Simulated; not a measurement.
# SiNH5 (singlet): B2PLYP, RKS PBE0, RPA-PBE over a scan of the distance N1–H4 along a hydrogen transfer, cc-pVTZ

Aim: run SiNH5 (singlet) with these functionals over a scan of the distance N1–H4 along a hydrogen transfer, and hold them against the top wave-function level at the same points.

Method: cc-pVTZ, all electrons in the functionals, frozen cores in the correlation of double hybrids and RPA; program: unnamed code, Gaussian basis.

The runs, in order: B2PLYP, RKS PBE0, RPA-PBE, at 1.012 Å; 1.067 Å; 1.176 Å; 1.284 Å; 1.393 Å.

## Step 1: The geometry

The geometry derives from fragments relaxed apart (PBE0/def2-TZVP) and kept rigid, so it is no stationary point. A hydrogen atom is moved between rigid fragments.

7 atoms, charge 0, spin multiplicity 1.

Atoms are counted from 1 here; the program's logs count them from 0.

Bond lengths: N1–H2 1.012 Å, N1–H3 1.012 Å, N1–H4 1.012 Å, Si5–H6 1.526 Å, Si5–H7 1.526 Å. Angles: H2–N1–H3 107.1°, H2–N1–H4 107.1°, H3–N1–H4 107.1°, H6–Si5–H7 91.2°.

As a file:

```xyz
7

N    -1.8445    0.0253   -0.0188
H    -2.1417    0.9931   -0.0188
H    -2.1417   -0.3770    0.8614
H    -0.8320    0.0253   -0.0188
Si    0.9885    0.0253   -0.0188
H     1.6007   -0.8490    1.0712
H     1.6007   -0.8490   -1.1088
```

No dispersion term is added.

The geometry shown and the zero of energy belong to the point 1.012 Å. The yardstick, UCCSD(T), and other wave-function levels (R restricted, U unrestricted, valence and pair active spaces) come from earlier runs.

## Step 2: B2PLYP, 1.012 Å

Input file in.yaml:

```yaml
crystal:
  periodic: [false, false, false]
  atoms:
    - {symbol: N, position_ang: [-1.844452, 0.025300, -0.018825]}
    - {symbol: H, position_ang: [-2.141731, 0.993134, -0.018825]}
    - {symbol: H, position_ang: [-2.141731, -0.376999, 0.861435]}
    - {symbol: H, position_ang: [-0.831991, 0.025300, -0.018825]}
    - {symbol: Si, position_ang: [0.988548, 0.025300, -0.018825]}
    - {symbol: H, position_ang: [1.600729, -0.848984, 1.071187]}
    - {symbol: H, position_ang: [1.600729, -0.848984, -1.108837]}
basis:
  gaussian: {orbitals: cc-pVTZ}
magnetization: {spin_polarized: true, initial_magnetization: 0}
hamiltonian: {xc: {name: B2PLYP}}
correlation: {electrons: outside_noble_gas}
```

Started as:

```sh
$ dft run in.yaml --threads 2 --pin off --events-out ev --progress --plain --max-ram 24576MiB --backend cuda --devices 0, --max-vram 18GiB
```

The program printed:

```text
Functional definition: B2PLYP
  name "B2PLYP"
  cite "Grimme, J. Chem. Phys. 124, 034108 (2006) doi:10.1063/1.2148954"
  cite "Becke, Phys. Rev. A 38, 3098 (1988) doi:10.1103/PhysRevA.38.3098"
  cite "Lee, Yang & Parr, Phys. Rev. B 37, 785 (1988) doi:10.1103/PhysRevB.37.785"
  parameter a = 0.53
  parameter c = 0.27
  exchange = (1 - a)*b88_x + a*exact_x
  correlation = (1 - c)*lyp_c + c*(mp2_os + mp2_ss)
760 factors; integrals over basis functions are off by at most 1.4e-3 eV
mean field evaluation 1: about -9434.6696 eV, gradient 3.4e1 eV
mean field evaluation 2: about -9434.7194 eV, gradient 3.4e1 eV
mean field evaluation 4: about -9439.2925 eV, gradient 2.2e0 eV
mean field evaluation 8: about -9439.3447 eV, gradient 2.1e-1 eV
mean field evaluation 16: about -9439.3462 eV, gradient 1.5e-3 eV
mean field evaluation 32: about -9439.3460 eV, gradient 1.1e-2 eV
mean field -9439.34619319 eV, -346.8895743813 hartree, gradient 5.1e-6 eV, S^2 0.000000; 2 other end points of the search recorded, 0 dependent functions left out
6 core orbitals not correlated: weight in the atoms' cores, before any rotation towards them, 1.000 or more for the frozen orbitals, at most 0.000 for the correlated occupied ones
reference -9439.34633618 eV, -346.8895796357 hartree; 7, 7 occupied and 121, 121 virtual orbitals, 760 factors
second order -11.85019910 eV of doubles, -0.00000000 eV of singles
Total energy: -9442.54588993 eV, -347.0071610675 hartree
```

Run time: 19 s. Hardware: 1 × H100 (card shared with other runs) with 2 threads of AMD EPYC 7R13, shared host; peak host memory 0.81 GiB.

From the report: ⟨S²⟩ of the determinant 0.000 (pure singlet: 0.00).

## Step 3: B2PLYP, 1.067 Å

Input file in.yaml:

```yaml
crystal:
  periodic: [false, false, false]
  atoms:
    - {symbol: N, position_ang: [-1.845618, 0.025300, -0.018825]}
    - {symbol: H, position_ang: [-2.142898, 0.993134, -0.018825]}
    - {symbol: H, position_ang: [-2.142897, -0.376999, 0.861435]}
    - {symbol: H, position_ang: [-0.778618, 0.025300, -0.018825]}
    - {symbol: Si, position_ang: [0.987382, 0.025300, -0.018825]}
    - {symbol: H, position_ang: [1.599562, -0.848984, 1.071187]}
    - {symbol: H, position_ang: [1.599562, -0.848984, -1.108837]}
basis:
  gaussian: {orbitals: cc-pVTZ}
magnetization: {spin_polarized: true, initial_magnetization: 0}
hamiltonian: {xc: {name: B2PLYP}}
correlation: {electrons: outside_noble_gas}
```

Launched as before.

The program printed, shortened:

```text
Functional definition: B2PLYP
  name "B2PLYP"
  cite "Grimme, J. Chem. Phys. 124, 034108 (2006) doi:10.1063/1.2148954"
  cite "Becke, Phys. Rev. A 38, 3098 (1988) doi:10.1103/PhysRevA.38.3098"
  cite "Lee, Yang & Parr, Phys. Rev. B 37, 785 (1988) doi:10.1103/PhysRevB.37.785"
[...]
762 factors; integrals over basis functions are off by at most 1.2e-3 eV
[...]
mean field -9439.23317345 eV, -346.8854209822 hartree, gradient 5.1e-6 eV, S^2 0.053486; 4 other end points of the search recorded, 0 dependent functions left out
6 core orbitals not correlated: weight in the atoms' cores, before any rotation towards them, 1.000 or more for the frozen orbitals, at most 0.000 for the correlated occupied ones
reference -9439.23331633 eV, -346.8854262328 hartree; 7, 7 occupied and 121, 121 virtual orbitals, 762 factors
second order -11.91224991 eV of doubles, -0.00000000 eV of singles
Total energy: -9442.44962380 eV, -347.0036233524 hartree
```

Wall time 14 s (1 × H100 (card shared with other runs) with 2 threads of AMD EPYC 7R13, shared host); peak host memory 0.79 GiB.

From the report: ⟨S²⟩ of the determinant 0.053 (pure singlet: 0.00).

From 1.012 Å: +0.096 eV.

## Step 4: B2PLYP, 1.176 Å

Input file in.yaml:

```yaml
crystal:
  periodic: [false, false, false]
  atoms:
    - {symbol: N, position_ang: [-1.847949, 0.025300, -0.018825]}
    - {symbol: H, position_ang: [-2.145229, 0.993134, -0.018825]}
    - {symbol: H, position_ang: [-2.145228, -0.376999, 0.861435]}
    - {symbol: H, position_ang: [-0.671949, 0.025300, -0.018825]}
    - {symbol: Si, position_ang: [0.985051, 0.025300, -0.018825]}
    - {symbol: H, position_ang: [1.597231, -0.848984, 1.071187]}
    - {symbol: H, position_ang: [1.597231, -0.848984, -1.108837]}
basis:
  gaussian: {orbitals: cc-pVTZ}
magnetization: {spin_polarized: true, initial_magnetization: 0}
hamiltonian: {xc: {name: B2PLYP}}
correlation: {electrons: outside_noble_gas}
```

Launched as before.

The program printed, shortened:

```text
Functional definition: B2PLYP
  name "B2PLYP"
  cite "Grimme, J. Chem. Phys. 124, 034108 (2006) doi:10.1063/1.2148954"
  cite "Becke, Phys. Rev. A 38, 3098 (1988) doi:10.1103/PhysRevA.38.3098"
  cite "Lee, Yang & Parr, Phys. Rev. B 37, 785 (1988) doi:10.1103/PhysRevB.37.785"
[...]
765 factors; integrals over basis functions are off by at most 1.1e-3 eV
[...]
mean field -9438.80818048 eV, -346.8698027786 hartree, gradient 4.7e-6 eV, S^2 0.270599; 5 other end points of the search recorded, 0 dependent functions left out
6 core orbitals not correlated: weight in the atoms' cores, before any rotation towards them, 1.000 or more for the frozen orbitals, at most 0.000 for the correlated occupied ones
reference -9438.80832311 eV, -346.8698080203 hartree; 7, 7 occupied and 121, 121 virtual orbitals, 765 factors
second order -11.91012188 eV of doubles, -0.00000000 eV of singles
Total energy: -9442.02405602 eV, -346.9879840250 hartree
```

Wall time 18 s (1 × H100 (card shared with other runs) with 2 threads of AMD EPYC 7R13, shared host); peak host memory 0.8 GiB.

From the report: ⟨S²⟩ of the determinant 0.271 (pure singlet: 0.00).

From 1.012 Å: +0.522 eV.

## Step 5: B2PLYP, 1.284 Å

Input file in.yaml:

```yaml
crystal:
  periodic: [false, false, false]
  atoms:
    - {symbol: N, position_ang: [-1.850259, 0.025300, -0.018825]}
    - {symbol: H, position_ang: [-2.147538, 0.993134, -0.018825]}
    - {symbol: H, position_ang: [-2.147538, -0.376999, 0.861435]}
    - {symbol: H, position_ang: [-0.566259, 0.025300, -0.018825]}
    - {symbol: Si, position_ang: [0.982741, 0.025300, -0.018825]}
    - {symbol: H, position_ang: [1.594922, -0.848984, 1.071187]}
    - {symbol: H, position_ang: [1.594922, -0.848984, -1.108837]}
basis:
  gaussian: {orbitals: cc-pVTZ}
magnetization: {spin_polarized: true, initial_magnetization: 0}
hamiltonian: {xc: {name: B2PLYP}}
correlation: {electrons: outside_noble_gas}
```

Same command.

The program printed, shortened:

```text
Functional definition: B2PLYP
  name "B2PLYP"
  cite "Grimme, J. Chem. Phys. 124, 034108 (2006) doi:10.1063/1.2148954"
  cite "Becke, Phys. Rev. A 38, 3098 (1988) doi:10.1103/PhysRevA.38.3098"
  cite "Lee, Yang & Parr, Phys. Rev. B 37, 785 (1988) doi:10.1103/PhysRevB.37.785"
[...]
766 factors; integrals over basis functions are off by at most 1.1e-3 eV
[...]
mean field -9438.35648575 eV, -346.8532033034 hartree, gradient 2.5e-6 eV, S^2 0.565859; 5 other end points of the search recorded, 0 dependent functions left out
6 core orbitals not correlated: weight in the atoms' cores, before any rotation towards them, 1.000 or more for the frozen orbitals, at most 0.000 for the correlated occupied ones
reference -9438.35662789 eV, -346.8532085269 hartree; 7, 7 occupied and 121, 121 virtual orbitals, 766 factors
second order -11.64396139 eV of doubles, -0.00000000 eV of singles
Total energy: -9441.50049746 eV, -346.9687436029 hartree
```

Wall time 15 s (1 × H100 (card shared with other runs) with 2 threads of AMD EPYC 7R13, shared host); peak host memory 0.8 GiB.

From the report: ⟨S²⟩ of the determinant 0.566 (pure singlet: 0.00). The determinant is far from a pure spin state, so its energy mixes those of several spin states (harmless only where they are near-degenerate, as at dissociation).

From 1.012 Å: +1.045 eV.

## Step 6: B2PLYP, 1.393 Å

Input file in.yaml:

```yaml
crystal:
  periodic: [false, false, false]
  atoms:
    - {symbol: N, position_ang: [-1.852590, 0.025300, -0.018825]}
    - {symbol: H, position_ang: [-2.149869, 0.993134, -0.018825]}
    - {symbol: H, position_ang: [-2.149869, -0.376999, 0.861435]}
    - {symbol: H, position_ang: [-0.459590, 0.025300, -0.018825]}
    - {symbol: Si, position_ang: [0.980410, 0.025300, -0.018825]}
    - {symbol: H, position_ang: [1.592591, -0.848984, 1.071187]}
    - {symbol: H, position_ang: [1.592591, -0.848984, -1.108837]}
basis:
  gaussian: {orbitals: cc-pVTZ}
magnetization: {spin_polarized: true, initial_magnetization: 0}
hamiltonian: {xc: {name: B2PLYP}}
correlation: {electrons: outside_noble_gas}
```

The command is unchanged.

The program printed, shortened:

```text
Functional definition: B2PLYP
  name "B2PLYP"
  cite "Grimme, J. Chem. Phys. 124, 034108 (2006) doi:10.1063/1.2148954"
  cite "Becke, Phys. Rev. A 38, 3098 (1988) doi:10.1103/PhysRevA.38.3098"
  cite "Lee, Yang & Parr, Phys. Rev. B 37, 785 (1988) doi:10.1103/PhysRevB.37.785"
[...]
766 factors; integrals over basis functions are off by at most 1.1e-3 eV
[...]
mean field -9438.00119742 eV, -346.8401466982 hartree, gradient 5.4e-6 eV, S^2 0.783144; 5 other end points of the search recorded, 0 dependent functions left out
6 core orbitals not correlated: weight in the atoms' cores, before any rotation towards them, 1.000 or more for the frozen orbitals, at most 0.000 for the correlated occupied ones
reference -9438.00133888 eV, -346.8401518968 hartree; 7, 7 occupied and 121, 121 virtual orbitals, 766 factors
second order -11.21945761 eV of doubles, -0.00000000 eV of singles
Total energy: -9441.03059244 eV, -346.9514749116 hartree
```

Run time: 14 s. Hardware: 1 × H100 (card shared with other runs) with 2 threads of AMD EPYC 7R13, shared host; peak host memory 0.8 GiB.

From the report: ⟨S²⟩ of the determinant 0.783 (pure singlet: 0.00). The determinant is far from a pure spin state, so its energy mixes those of several spin states (harmless only where they are near-degenerate, as at dissociation).

From 1.012 Å: +1.515 eV.

## Step 7: RKS PBE0, 1.012 Å

Input file in.yaml:

```yaml
crystal:
  periodic: [false, false, false]
  atoms:
    - {symbol: N, position_ang: [-1.844452, 0.025300, -0.018825]}
    - {symbol: H, position_ang: [-2.141731, 0.993134, -0.018825]}
    - {symbol: H, position_ang: [-2.141731, -0.376999, 0.861435]}
    - {symbol: H, position_ang: [-0.831991, 0.025300, -0.018825]}
    - {symbol: Si, position_ang: [0.988548, 0.025300, -0.018825]}
    - {symbol: H, position_ang: [1.600729, -0.848984, 1.071187]}
    - {symbol: H, position_ang: [1.600729, -0.848984, -1.108837]}
basis:
  gaussian: {orbitals: cc-pVTZ}
hamiltonian: {xc: {name: PBE0}}
```

Launched as before.

The program printed:

```text
Functional definition: PBE0
  name "PBE0"
  cite "Adamo & Barone, J. Chem. Phys. 110, 6158 (1999) doi:10.1063/1.478522"
  cite "Perdew, Burke & Ernzerhof, Phys. Rev. Lett. 77, 3865 (1996) doi:10.1103/PhysRevLett.77.3865"
  parent pbe
  parameter a = 0.25
  parameter kappa = 0.804
  parameter beta = 0.06672455060314922
  exchange = (1 - a)*pbe_x(kappa = kappa, mu = beta*pi^2/3) + a*exact_x
  correlation = pbe_c(beta = beta)
762 factors; their error is unknown
mean field evaluation 1: about -9435.3165 eV, gradient 5.7e1 eV
mean field evaluation 2: about -9393.3292 eV, gradient 1.1e2 eV
mean field evaluation 4: about -9441.8206 eV, gradient 4.9e0 eV
mean field evaluation 8: about -9441.8885 eV, gradient 1.3e-1 eV
mean field evaluation 16: about -9441.9182 eV, gradient 5.2e-5 eV
mean field -9441.91823557 eV, -346.9840951953 hartree, gradient 5.2e-5 eV, S^2 0.000000; 0 other end points of the search recorded, 0 dependent functions left out
reference -9441.91826135 eV, -346.9840961427 hartree; 13, 13 occupied and 121, 121 virtual orbitals, 762 factors
Total energy: -9441.91826135 eV, -346.9840961427 hartree
```

It took 8.5 s on 1 × H100 (card shared with other runs) with 2 threads of AMD EPYC 7R13, shared host; peak host memory 0.77 GiB.

## Step 8: RKS PBE0, 1.067 Å

Input file in.yaml:

```yaml
crystal:
  periodic: [false, false, false]
  atoms:
    - {symbol: N, position_ang: [-1.845618, 0.025300, -0.018825]}
    - {symbol: H, position_ang: [-2.142898, 0.993134, -0.018825]}
    - {symbol: H, position_ang: [-2.142897, -0.376999, 0.861435]}
    - {symbol: H, position_ang: [-0.778618, 0.025300, -0.018825]}
    - {symbol: Si, position_ang: [0.987382, 0.025300, -0.018825]}
    - {symbol: H, position_ang: [1.599562, -0.848984, 1.071187]}
    - {symbol: H, position_ang: [1.599562, -0.848984, -1.108837]}
basis:
  gaussian: {orbitals: cc-pVTZ}
hamiltonian: {xc: {name: PBE0}}
```

Launched as before.

The program printed:

```text
Functional definition: PBE0
  name "PBE0"
  cite "Adamo & Barone, J. Chem. Phys. 110, 6158 (1999) doi:10.1063/1.478522"
  cite "Perdew, Burke & Ernzerhof, Phys. Rev. Lett. 77, 3865 (1996) doi:10.1103/PhysRevLett.77.3865"
  parent pbe
  parameter a = 0.25
  parameter kappa = 0.804
  parameter beta = 0.06672455060314922
  exchange = (1 - a)*pbe_x(kappa = kappa, mu = beta*pi^2/3) + a*exact_x
  correlation = pbe_c(beta = beta)
762 factors; their error is unknown
mean field evaluation 1: about -9435.0082 eV, gradient 5.7e1 eV
mean field evaluation 2: about -9391.5485 eV, gradient 1.1e2 eV
mean field evaluation 4: about -9441.7644 eV, gradient 4.3e0 eV
mean field evaluation 8: about -9441.8189 eV, gradient 1.4e-1 eV
mean field evaluation 16: about -9441.8484 eV, gradient 5.9e-5 eV
mean field -9441.84844546 eV, -346.9815304558 hartree, gradient 5.9e-5 eV, S^2 0.000000; 0 other end points of the search recorded, 0 dependent functions left out
reference -9441.84847121 eV, -346.9815314021 hartree; 13, 13 occupied and 121, 121 virtual orbitals, 762 factors
Total energy: -9441.84847121 eV, -346.9815314021 hartree
```

Wall time 12 s (1 × H100 (card shared with other runs) with 2 threads of AMD EPYC 7R13, shared host); peak host memory 0.77 GiB.

From 1.012 Å: +0.070 eV.

## Step 9: RKS PBE0, 1.176 Å

Input file in.yaml:

```yaml
crystal:
  periodic: [false, false, false]
  atoms:
    - {symbol: N, position_ang: [-1.847949, 0.025300, -0.018825]}
    - {symbol: H, position_ang: [-2.145229, 0.993134, -0.018825]}
    - {symbol: H, position_ang: [-2.145228, -0.376999, 0.861435]}
    - {symbol: H, position_ang: [-0.671949, 0.025300, -0.018825]}
    - {symbol: Si, position_ang: [0.985051, 0.025300, -0.018825]}
    - {symbol: H, position_ang: [1.597231, -0.848984, 1.071187]}
    - {symbol: H, position_ang: [1.597231, -0.848984, -1.108837]}
basis:
  gaussian: {orbitals: cc-pVTZ}
hamiltonian: {xc: {name: PBE0}}
```

Launched as before.

The program printed:

```text
Functional definition: PBE0
  name "PBE0"
  cite "Adamo & Barone, J. Chem. Phys. 110, 6158 (1999) doi:10.1063/1.478522"
  cite "Perdew, Burke & Ernzerhof, Phys. Rev. Lett. 77, 3865 (1996) doi:10.1103/PhysRevLett.77.3865"
  parent pbe
  parameter a = 0.25
  parameter kappa = 0.804
  parameter beta = 0.06672455060314922
  exchange = (1 - a)*pbe_x(kappa = kappa, mu = beta*pi^2/3) + a*exact_x
  correlation = pbe_c(beta = beta)
762 factors; their error is unknown
mean field evaluation 1: about -9433.7225 eV, gradient 5.9e1 eV
mean field evaluation 2: about -9384.9964 eV, gradient 1.2e2 eV
mean field evaluation 4: about -9441.3631 eV, gradient 5.3e0 eV
mean field evaluation 8: about -9441.4550 eV, gradient 1.6e-1 eV
mean field evaluation 16: about -9441.4841 eV, gradient 8.3e-5 eV
mean field -9441.48407170 eV, -346.9681399671 hartree, gradient 8.3e-5 eV, S^2 0.000000; 0 other end points of the search recorded, 0 dependent functions left out
reference -9441.48409737 eV, -346.9681409105 hartree; 13, 13 occupied and 121, 121 virtual orbitals, 762 factors
Total energy: -9441.48409737 eV, -346.9681409105 hartree
```

Wall time 8.5 s (1 × H100 (card shared with other runs) with 2 threads of AMD EPYC 7R13, shared host); peak host memory 0.77 GiB.

From 1.012 Å: +0.434 eV.

## Step 10: RKS PBE0, 1.284 Å

Input file in.yaml:

```yaml
crystal:
  periodic: [false, false, false]
  atoms:
    - {symbol: N, position_ang: [-1.850259, 0.025300, -0.018825]}
    - {symbol: H, position_ang: [-2.147538, 0.993134, -0.018825]}
    - {symbol: H, position_ang: [-2.147538, -0.376999, 0.861435]}
    - {symbol: H, position_ang: [-0.566259, 0.025300, -0.018825]}
    - {symbol: Si, position_ang: [0.982741, 0.025300, -0.018825]}
    - {symbol: H, position_ang: [1.594922, -0.848984, 1.071187]}
    - {symbol: H, position_ang: [1.594922, -0.848984, -1.108837]}
basis:
  gaussian: {orbitals: cc-pVTZ}
hamiltonian: {xc: {name: PBE0}}
```

Launched as before.

The program printed:

```text
Functional definition: PBE0
  name "PBE0"
  cite "Adamo & Barone, J. Chem. Phys. 110, 6158 (1999) doi:10.1063/1.478522"
  cite "Perdew, Burke & Ernzerhof, Phys. Rev. Lett. 77, 3865 (1996) doi:10.1103/PhysRevLett.77.3865"
  parent pbe
  parameter a = 0.25
  parameter kappa = 0.804
  parameter beta = 0.06672455060314922
  exchange = (1 - a)*pbe_x(kappa = kappa, mu = beta*pi^2/3) + a*exact_x
  correlation = pbe_c(beta = beta)
762 factors; their error is unknown
mean field evaluation 1: about -9431.8510 eV, gradient 6.3e1 eV
mean field evaluation 2: about -9372.8914 eV, gradient 1.3e2 eV
mean field evaluation 4: about -9440.3880 eV, gradient 1.3e1 eV
mean field evaluation 8: about -9440.9400 eV, gradient 1.5e-1 eV
mean field evaluation 16: about -9440.9690 eV, gradient 9.8e-5 eV
mean field -9440.96903517 eV, -346.9492127240 hartree, gradient 1.6e-5 eV, S^2 0.000000; 0 other end points of the search recorded, 0 dependent functions left out
reference -9440.96906077 eV, -346.9492136645 hartree; 13, 13 occupied and 121, 121 virtual orbitals, 762 factors
Total energy: -9440.96906077 eV, -346.9492136645 hartree
```

Wall time 12 s (1 × H100 (card shared with other runs) with 2 threads of AMD EPYC 7R13, shared host); peak host memory 0.77 GiB.

From 1.012 Å: +0.949 eV.

## Step 11: RKS PBE0, 1.393 Å

Input file in.yaml:

```yaml
crystal:
  periodic: [false, false, false]
  atoms:
    - {symbol: N, position_ang: [-1.852590, 0.025300, -0.018825]}
    - {symbol: H, position_ang: [-2.149869, 0.993134, -0.018825]}
    - {symbol: H, position_ang: [-2.149869, -0.376999, 0.861435]}
    - {symbol: H, position_ang: [-0.459590, 0.025300, -0.018825]}
    - {symbol: Si, position_ang: [0.980410, 0.025300, -0.018825]}
    - {symbol: H, position_ang: [1.592591, -0.848984, 1.071187]}
    - {symbol: H, position_ang: [1.592591, -0.848984, -1.108837]}
basis:
  gaussian: {orbitals: cc-pVTZ}
hamiltonian: {xc: {name: PBE0}}
```

The command is unchanged.

The program printed:

```text
Functional definition: PBE0
  name "PBE0"
  cite "Adamo & Barone, J. Chem. Phys. 110, 6158 (1999) doi:10.1063/1.478522"
  cite "Perdew, Burke & Ernzerhof, Phys. Rev. Lett. 77, 3865 (1996) doi:10.1103/PhysRevLett.77.3865"
  parent pbe
  parameter a = 0.25
  parameter kappa = 0.804
  parameter beta = 0.06672455060314922
  exchange = (1 - a)*pbe_x(kappa = kappa, mu = beta*pi^2/3) + a*exact_x
  correlation = pbe_c(beta = beta)
762 factors; their error is unknown
mean field evaluation 1: about -9429.7803 eV, gradient 6.6e1 eV
mean field evaluation 2: about -9337.4165 eV, gradient 1.5e2 eV
mean field evaluation 4: about -9437.4616 eV, gradient 2.9e1 eV
mean field evaluation 8: about -9440.3243 eV, gradient 1.6e-1 eV
mean field evaluation 16: about -9440.3546 eV, gradient 1.1e-4 eV
mean field -9440.35464740 eV, -346.9266343899 hartree, gradient 3.6e-5 eV, S^2 0.000000; 0 other end points of the search recorded, 0 dependent functions left out
reference -9440.35467295 eV, -346.9266353286 hartree; 13, 13 occupied and 121, 121 virtual orbitals, 762 factors
Total energy: -9440.35467295 eV, -346.9266353286 hartree
```

Wall time 15 s (1 × H100 (card shared with other runs) with 2 threads of AMD EPYC 7R13, shared host); peak host memory 0.77 GiB.

From 1.012 Å: +1.564 eV.

(Part 1 of 2 ends here.)
